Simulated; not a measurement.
System: cuprite Ag2O. Method: r²SCAN-D4 (plane waves, PAW).

Numerical settings: plane-wave cutoff 560 eV, 8×8×8 k mesh, Fermi–Dirac smearing 0.01 eV, no spin polarisation, scalar-relativistic PAW data made under PBE.

Response to compression and expansion:

```
V (Å³/atom)  P (GPa)  direct gap at Γ (eV)
-----------  -------  --------------------
16.633          6.24                 0.363
16.986          3.90                 0.326
17.340          1.83                 0.291
17.694          0.00                 0.260
18.048         -1.62                 0.231
18.402         -3.06                 0.205
18.756         -4.33                 0.181
```

A straight line through the gaps at Γ against ln V gives a volume deformation potential dE_g(Γ)/d ln V of -1.5 eV: the gap at Γ widens under compression.

Measured, for comparison: band gap 1.2 eV (temperature not stated, no zero-point or thermal correction, photoconductivity; as tabulated in He and Franchini (2017), arXiv:1706.08159).

Spin–orbit coupling is not included.
